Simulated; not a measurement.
# NaC (quartet): from Hartree-Fock to the top rungs at distance C1–Na2 = 4.100 Å, cc-pVTZ

How much of the correlation energy of NaC (quartet) does each wave-function method recover here?

Program: an electronic-structure code, Gaussian basis. Level of theory: cc-pVTZ, core rule «outside noble gas», up to 6 orbitals frozen. These are calculated values, not measurements.

To be run: UHF; CCSD(T) on ROHF; CCSD(T) on UHF; BCCD(T) on ROHF; CISD as a restricted active space (open shells left free, so some higher excitations enter); CCSDT(Q) on ROHF; CCSDT(Q) on UHF; CASSCF and MRCISD+Q, 5 electrons in 5 orbitals; CASSCF and NEVPT2, 5 electrons in 5 orbitals; Full CI.

55 further runs of the same task are left out: 42 for a known fault of the program, 10 that didn't finish, 3 set aside as unsound or not needed. Runs told in other sessions of the task aren't counted.

### Step 1. What is computed

The geometry derives from a PBE0/def2-TZVP stationary point (not a proven minimum). One bond is set to the value named and the two fragments are kept rigid.

2 atoms, charge 0, spin multiplicity 4.

Atoms are counted from 1 here; the program's logs count them from 0.

No contacts short enough for the rule that draws bonds.

Coordinates:

```xyz
2
charge 0, multiplicity 4
C     0.0000    0.0000    0.0000
Na    0.0000    0.0000    4.1000
```

In the tables R marks a restricted open-shell determinant and U an unrestricted one; 'pair' is the active space of 5 electrons in 5 orbitals; energies count from the table's Hartree-Fock row.

### Step 2. UHF

in.yaml reads:

```yaml
crystal:
  periodic: [false, false, false]
  atoms:
    - {symbol: C, position_ang: [0.000000, 0.000000, 0.000000]}
    - {symbol: Na, position_ang: [0.000000, 0.000000, 4.100000]}
basis:
  gaussian: {orbitals: cc-pVTZ}
magnetization: {spin_polarized: true, initial_magnetization: 3}
hamiltonian: {xc: hf}
output: {orbitals: {seedname: orbitals}}
```

Run with:

```console
$ dft run in.yaml --threads 1 --pin off --events-out ev --progress --plain --max-ram 2393MiB
```

What it wrote:

```text
Functional definition: HF
  name "HF"
  cite "Fock, Z. Phys. 61, 126 (1930) doi:10.1007/BF01340294"
  parent pbe
  exchange = exact_x
  correlation = 0
544 factors; their error is unknown
mean field evaluation 1: about -5427.8907 eV, gradient 1.1e1 eV
mean field evaluation 2: about -5428.9363 eV, gradient 4.5e0 eV
mean field evaluation 4: about -5429.1652 eV, gradient 1.2e0 eV
mean field evaluation 8: about -5428.8321 eV, gradient 3.7e0 eV
mean field evaluation 16: about -5430.0514 eV, gradient 1.2e-4 eV
mean field evaluation 32: about -5430.0171 eV, gradient 7.7e-2 eV
mean field evaluation 64: about -5429.7390 eV, gradient 1.3e0 eV
mean field evaluation 96: about -5429.9989 eV, gradient 1.0e-1 eV
mean field evaluation 128: about -5430.0326 eV, gradient 1.7e0 eV
mean field -5430.05139234 eV, -199.5507080475 hartree, gradient 9.7e-6 eV, S^2 3.759333; 4 other end points of the search recorded, 0 dependent functions left out
reference -5430.05139234 eV, -199.5507080475 hartree; 10, 7 occupied and 54, 57 virtual orbitals, 544 factors
Total energy: -5430.05139234 eV, -199.5507080475 hartree
```

Run time: 1.2 s. Hardware: 1 thread of Arm Neoverse V1, shared host.

From the report: ⟨S²⟩ of the determinant 3.759 (pure quartet: 3.75).

### Step 3. CCSD(T) on ROHF

in.yaml reads:

```yaml
crystal:
  periodic: [false, false, false]
  atoms:
    - {symbol: C, position_ang: [0.000000, 0.000000, 0.000000]}
    - {symbol: Na, position_ang: [0.000000, 0.000000, 4.100000]}
basis:
  gaussian: {orbitals: cc-pVTZ}
magnetization: {spin_polarized: false, initial_magnetization: 3}
correlation: {method: ccsd_t, electrons: outside_noble_gas}
output: {forces: true}
```

Launched as before.

What it wrote, shortened:

```text
Functional definition: HF
  name "HF"
  cite "Fock, Z. Phys. 61, 126 (1930) doi:10.1007/BF01340294"
  parent pbe
[...]
365 factors; integrals over basis functions are off by at most 9.8e-4 eV
[...]
mean field -5429.92691116 eV, -199.5461334486 hartree, gradient 3.8e-6 eV, S^2 3.750000; 16 other end points of the search recorded, 0 dependent functions left out
[...]
determinant -5429.92691116 eV, -199.5461334486 hartree, with singles and doubles -5432.61065559 eV, -199.6447592373 hartree
determinant -5429.84558510 eV, -199.5431447707 hartree, with singles and doubles -5432.42872597 eV, -199.6380734469 hartree
determinant -5427.93395737 eV, -199.4728937477 hartree, with singles and doubles -5430.51141141 eV, -199.5676134365 hartree
determinant -5427.84722270 eV, -199.4697063072 hartree, with singles and doubles -5430.43310672 eV, -199.5647357924 hartree
[...]
determinant -5429.84558510 eV, -199.5431447707 hartree, with singles and doubles -5432.36688261 eV, -199.6358007454 hartree
6 core orbitals not correlated: weight in the atoms' cores, before any rotation towards them, 1.000 or more for the frozen orbitals, at most 0.000 for the correlated occupied ones
reference -5429.92691116 eV, -199.5461334486 hartree; 4, 1 occupied and 54, 57 virtual orbitals, 365 factors
second order -1.94847765 eV of doubles, -0.08000419 eV of singles
cycle   1  -2.66549304 eV  change   -2.3e-7 eV  update   3.6e-6
[...]
cycle   9  -2.66549129 eV  change    2.4e-8 eV  update   4.3e-8
perturbative correction -0.07580539 eV, -0.0027857969 hartree
[...]
Total energy: -5432.66820784 eV, -199.6468742435 hartree
Atom 0 at     0.000000     0.000000     0.000000 Å, force     0.000000    -0.000000     0.459336 eV/Å
Atom 1 at     0.000000     0.000000     4.100000 Å, force     0.000000    -0.000000    -0.459336 eV/Å
Dipole moment:    -0.000000    -0.000000     1.296447 e Å
```

It took 10 s on 1 thread of Arm Neoverse V1, shared host.

From the report: correlation -2.7413 eV; T1 0.101; largest double amplitude 0.06.

### Step 4. CCSD(T) on UHF

Edit in.yaml of step 3 so:

```diff
@@ -7,3 +7,3 @@
   gaussian: {orbitals: cc-pVTZ}
-magnetization: {spin_polarized: false, initial_magnetization: 3}
+magnetization: {spin_polarized: true, initial_magnetization: 3}
 correlation: {method: ccsd_t, electrons: outside_noble_gas}
```

Launched as before.

What it wrote, shortened:

```text
Functional definition: HF
  name "HF"
  cite "Fock, Z. Phys. 61, 126 (1930) doi:10.1007/BF01340294"
  parent pbe
[...]
365 factors; integrals over basis functions are off by at most 9.8e-4 eV
[...]
mean field -5430.05192867 eV, -199.5507277572 hartree, gradient 1.1e-6 eV, S^2 3.759334; 16 other end points of the search recorded, 0 dependent functions left out
determinant -5430.05192867 eV, -199.5507277572 hartree, with singles and doubles -5432.61054826 eV, -199.6447552928 hartree
determinant -5429.98003125 eV, -199.5480855758 hartree, with singles and doubles -5432.42793253 eV, -199.6380442885 hartree
determinant -5428.66083280 eV, -199.4996059270 hartree, with singles and doubles -5431.73127900 eV, -199.6124427435 hartree
determinant -5428.06628265 eV, -199.4777566119 hartree, with singles and doubles -5430.50384021 eV, -199.5673351998 hartree
[...]
determinant -5429.98003125 eV, -199.5480855758 hartree, with singles and doubles -5432.37248615 eV, -199.6360066719 hartree
6 core orbitals not correlated: weight in the atoms' cores, before any rotation towards them, 1.000 or more for the frozen orbitals, at most 0.000 for the correlated occupied ones
reference -5430.05192867 eV, -199.5507277572 hartree; 4, 1 occupied and 54, 57 virtual orbitals, 365 factors
second order -1.89706299 eV of doubles, -0.00000000 eV of singles
cycle   1  -2.54306400 eV  change    8.6e-8 eV  update   3.2e-6
[...]
cycle  10  -2.54306171 eV  change    1.9e-8 eV  update   3.4e-8
perturbative correction -0.07365155 eV, -0.0027066445 hartree
[...]
Total energy: -5432.66864193 eV, -199.6468901958 hartree
Atom 0 at     0.000000     0.000000     0.000000 Å, force     0.000000     0.000000     0.455491 eV/Å
Atom 1 at     0.000000     0.000000     4.100000 Å, force    -0.000000    -0.000000    -0.455492 eV/Å
Dipole moment:     0.000000     0.000000     1.284854 e Å
```

Wall time 10 s (1 thread of Arm Neoverse V1, shared host).

From the report: ⟨S²⟩ of the determinant 3.759 (pure quartet: 3.75); correlation -2.6167 eV; T1 0.105; largest double amplitude 0.05.

### Step 5. BCCD(T) on ROHF

in.yaml reads:

```yaml
crystal:
  periodic: [false, false, false]
  atoms:
    - {symbol: C, position_ang: [0.000000, 0.000000, 0.000000]}
    - {symbol: Na, position_ang: [0.000000, 0.000000, 4.100000]}
basis:
  gaussian: {orbitals: cc-pVTZ}
magnetization: {spin_polarized: false, initial_magnetization: 3}
correlation: {method: bccd_t, electrons: outside_noble_gas}
```

Launched as before.

What it wrote, shortened:

```text
Functional definition: HF
  name "HF"
  cite "Fock, Z. Phys. 61, 126 (1930) doi:10.1007/BF01340294"
  parent pbe
[...]
365 factors; integrals over basis functions are off by at most 9.8e-4 eV
[...]
mean field -5429.92691116 eV, -199.5461334486 hartree, gradient 3.8e-6 eV, S^2 3.750000; 16 other end points of the search recorded, 0 dependent functions left out
[...]
determinant -5429.92691116 eV, -199.5461334486 hartree, with singles and doubles -5432.61065559 eV, -199.6447592373 hartree
determinant -5429.84558510 eV, -199.5431447707 hartree, with singles and doubles -5432.42872597 eV, -199.6380734469 hartree
determinant -5427.93395737 eV, -199.4728937477 hartree, with singles and doubles -5430.51141141 eV, -199.5676134365 hartree
determinant -5427.84722270 eV, -199.4697063072 hartree, with singles and doubles -5430.43310672 eV, -199.5647357924 hartree
determinant -5427.68810271 eV, -199.4638587555 hartree, with singles and doubles -5430.30450643 eV, -199.5600098186 hartree
determinant -5427.18227764 eV, -199.4452700270 hartree, with singles and doubles -5430.05168334 eV, -199.5507187417 hartree
determinant -5429.92691116 eV, -199.5461334486 hartree, with singles and doubles -5432.59240398 eV, -199.6440885027 hartree
determinant -5429.84558510 eV, -199.5431447707 hartree, with singles and doubles -5432.36688261 eV, -199.6358007454 hartree
6 core orbitals not correlated: weight in the atoms' cores, before any rotation towards them, 1.000 or more for the frozen orbitals, at most 0.000 for the correlated occupied ones
reference -5429.92691116 eV, -199.5461334486 hartree; 4, 1 occupied and 54, 57 virtual orbitals, 365 factors
second order -1.94847765 eV of doubles, -0.08000419 eV of singles
cycle   1  -2.68577776 eV  change   -2.0e-2 eV  update   3.5e-2
[...]
cycle  14  -2.65516770 eV  change   -8.8e-7 eV  update   4.0e-6
perturbative correction -0.08908566 eV, -0.0032738375 hartree
Total energy: -5432.67116452 eV, -199.6469828992 hartree
```

It took 7.5 s on 1 thread of Arm Neoverse V1, shared host.

From the report: correlation -2.7443 eV; largest double amplitude 0.05.

### Step 6. CISD as a restricted active space (open shells left free, so some higher excitations enter)

Edit in.yaml of step 5 so:

```diff
@@ -8,2 +8,2 @@
 magnetization: {spin_polarized: false, initial_magnetization: 3}
-correlation: {method: bccd_t, electrons: outside_noble_gas}
+correlation: {active_space: {ras: {orbitals: [1, 3, 54], electrons: 5, max_holes: 2, max_particles: 2}, fixed_orbitals: true}}
```

Same command.

What it wrote:

```text
Functional definition: HF
  name "HF"
  cite "Fock, Z. Phys. 61, 126 (1930) doi:10.1007/BF01340294"
  parent pbe
  exchange = exact_x
  correlation = 0
365 factors; integrals over basis functions are off by at most 9.8e-4 eV
mean field evaluation 1: about -5428.8398 eV, gradient 8.6e0 eV
mean field evaluation 2: about -5428.8406 eV, gradient 8.6e0 eV
mean field evaluation 4: about -5428.2436 eV, gradient 1.2e1 eV
mean field evaluation 8: about -5429.9285 eV, gradient 5.6e-2 eV
mean field evaluation 16: about -5429.8308 eV, gradient 1.7e0 eV
mean field evaluation 32: about -5429.8456 eV, gradient 2.4e-6 eV
mean field evaluation 64: about -5429.9250 eV, gradient 1.5e-1 eV
mean field evaluation 96: about -5428.9881 eV, gradient 5.9e0 eV
mean field evaluation 128: about -5429.8392 eV, gradient 7.7e-1 eV
mean field -5429.92691116 eV, -199.5461334486 hartree, gradient 3.8e-6 eV, S^2 3.750000; 13 other end points of the search recorded, 0 dependent functions left out
reference -5429.92691116 eV, -199.5461334486 hartree; 10, 7 occupied and 54, 57 virtual orbitals, 365 factors
state -5432.54028131 eV, -199.6421730302 hartree
Total energy: -5432.54028131 eV, -199.6421730302 hartree
```

It took 3.5 s on 1 thread of Arm Neoverse V1, shared host.

From the report: 12,030 determinants.

### Step 7. CCSDT(Q) on ROHF

Edit in.yaml of step 6 so:

```diff
@@ -8,2 +8,2 @@
 magnetization: {spin_polarized: false, initial_magnetization: 3}
-correlation: {active_space: {ras: {orbitals: [1, 3, 54], electrons: 5, max_holes: 2, max_particles: 2}, fixed_orbitals: true}}
+correlation: {method: ccsdt_q, electrons: outside_noble_gas}
```

The command is unchanged.

What it wrote, shortened:

```text
Functional definition: HF
  name "HF"
  cite "Fock, Z. Phys. 61, 126 (1930) doi:10.1007/BF01340294"
  parent pbe
[...]
671 factors; integrals over basis functions are off by at most 1.8e-7 eV
[...]
mean field -5429.92692238 eV, -199.5461338606 hartree, gradient 4.4e-6 eV, S^2 3.750000; 18 other end points of the search recorded, 0 dependent functions left out
[...]
determinant -5429.92692238 eV, -199.5461338606 hartree, with singles and doubles -5432.61067137 eV, -199.6447598170 hartree
determinant -5429.84559159 eV, -199.5431450093 hartree, with singles and doubles -5432.42874027 eV, -199.6380739725 hartree
determinant -5427.93399170 eV, -199.4728950093 hartree, with singles and doubles -5430.51145160 eV, -199.5676149133 hartree
determinant -5427.84726872 eV, -199.4697079986 hartree, with singles and doubles -5430.43324677 eV, -199.5647409389 hartree
determinant -5427.68816907 eV, -199.4638611942 hartree, with singles and doubles -5430.30458420 eV, -199.5600126766 hartree
determinant -5427.18241360 eV, -199.4452750233 hartree, with singles and doubles -5430.05180631 eV, -199.5507232606 hartree
determinant -5429.92692238 eV, -199.5461338606 hartree, with singles and doubles -5432.59241769 eV, -199.6440890065 hartree
determinant -5429.84559159 eV, -199.5431450093 hartree, with singles and doubles -5432.36689274 eV, -199.6358011176 hartree
[...]
6 core orbitals not correlated: weight in the atoms' cores, before any rotation towards them, 1.000 or more for the frozen orbitals, at most 0.000 for the correlated occupied ones
reference -5429.92692238 eV, -199.5461338606 hartree; 4, 1 occupied and 54, 57 virtual orbitals, 671 factors
second order -1.94848712 eV of doubles, -0.08000404 eV of singles
cycle   1  -2.40531336 eV  change   -3.8e-1 eV  update   6.7e-2
[...]
cycle  29  -2.76486352 eV  change  -7.6e-10 eV  update   3.0e-7
perturbative correction -0.00286736 eV, -0.0001053736 hartree
Total energy: -5432.69465326 eV, -199.6478460946 hartree
```

It took 34 s on 1 thread of Arm Neoverse V1, shared host; peak memory 0.36 GiB.

From the report: correlation -2.7677 eV; T1 0.110; largest double amplitude 0.06.

(Continued in part 2 of 2.)
